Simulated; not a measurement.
With plane-wave PAW PBEsol, Pb in the fcc (Cu type) structure (Fm-3m) relaxes to a = 4.935 Å. Pb has 12 nearest neighbours from 3.49 Å (cuboctahedral).

Electronic character: metallic (no gap).

Measured, for comparison: a (Å) 4.902 [static lattice; 0 K; as given in Gábor I. Csonka, John P. Perdew, Adrienn Ruzsinszky et al., Physical Review B (2009), arXiv:0903.4037] against 4.935. The calculation is for a static lattice.

The PBEsol relaxation kept the symmetry of its start. Spin–orbit coupling is left out wherever it is not named.

Potentials: the earlier of the program's two PAW sets. The files were generated under PBE; for other functionals the program regenerates the frozen cores, and for LDA and PBEsol the local potential too.
